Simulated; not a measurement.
With PBE+D3(BJ) in a plane-wave PAW code, WSe2 in the hexagonal phase (P6_3/mmc; W on 2c, Se on 4f) relaxes to a = 3.279 Å, c = 12.782 Å. W has 6 nearest neighbours from 2.53 Å (trigonal prismatic); Se has 3 nearest neighbours from 2.53 Å (trigonal pyramidal). Against the elements it lies at -561 meV/atom, with no fitted shifts.

It is gapped at this level: 0.87 eV (indirect). The valence maximum lies at Γ and the conduction minimum on the K–Γ line, 46 % of the way from K (6 equivalent valleys). Gap from PBE+D3(BJ) with spin–orbit coupling: 0.79 eV. The electron mass is 0.40, 0.44, 0.51 mₑ (principal values). The hole mass is 0.70, 0.70, 1.3 mₑ (principal values).

An equation-of-state fit gives a bulk modulus of 47.4 GPa.

Measured, for comparison: gap (eV) 1.20 [bulk 2H; room temperature; as given in Carlos M. O. Bastos, Rafael Besse, Juarez L. F. Da Silva et al., Physical Review Materials (2019), arXiv:1903.08112] against 0.87 (0.79 with spin–orbit coupling); a (Å) 3.282 [room temperature; 300 K; as given in arXiv:1605.07067] against 3.279; c (Å) 12.960 [room temperature; 300 K; as given in arXiv:1605.07067] against 12.782. The calculation is for a static lattice.

Symmetry was held in the PBE+D3(BJ) relaxation. No spin polarisation was allowed. The references are the lowest solids computed at this level, not always the standard phases. Spin–orbit coupling is left out wherever it is not named.

Potentials: the earlier of the program's two PAW sets.
